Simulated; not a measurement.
# Bi$_{2}$Te$_{2}$Se: computed property card

Bi$_{2}$Te$_{2}$Se:
```xyz
5
Lattice="2.1634 1.2491 10.5922 -2.1634 1.2491 10.5922 0.0000 -2.4981 10.5922" Properties=species:S:1:pos:R:3 pbc="T T T"
Bi     0.0000     0.0000    19.3247
Bi     0.0000     0.0000    12.4518
Te     0.0000     0.0000     6.9827
Te     0.0000     0.0000    24.7939
Se     0.0000     0.0000     0.0000
```

Space group R-3m (No. 166); conventional cell a = 4.3269 Å, b = 4.3269 Å, c = 31.7766 Å, α = 90.00°, β = 90.00°, γ = 120.00°.

Method: DFT-r²SCAN with PAW potentials. The cell and atoms are relaxed at this level. Other levels are named where they apply.

### Cell and energy

* **Volume per atom**: 34.35 Å³
* **Density**: 7.27 g/cm³
* **Formation energy from the elements (no fitted shifts)**: -0.34 eV/atom

### Electronic structure

Band gap: 0.73 eV (direct)
Valence-band maximum: at Γ
Conduction-band minimum: at Γ

Measured values beside these (the calculation is for a static lattice, so differences also hold thermal and zero-point effects unless the basis says static lattice):

| quantity | measured | r²SCAN | basis and source |
|---|---|---|---|
| gap (eV) | 0.30 | 0.73 (no spin–orbit coupling) | optical gap; room temperature; 295 K; phase assumed; as given in Ana Akrap, Michaël Tran, Alberto Ubaldini et al., Physical Review B (2012), arXiv:1209.3593 |

The first step of the workflow began from a Materials Project structure, measured or hypothetical; the Crystallography Open Database copy checked does not list it. Its standing as an ambient phase is unchecked. Symmetry was held in the r²SCAN relaxation; whether a distortion lowers the energy is not shown. A crystal of weakly bound layers computed without a dispersion correction: the cell and the soft elastic constants depend strongly on that. The references are the lowest solids computed at this level, not always the standard phases. Scalar-relativistic: spin–orbit coupling is off unless named, which matters more the heavier the elements.

Potentials: the later of the program's two PAW sets.
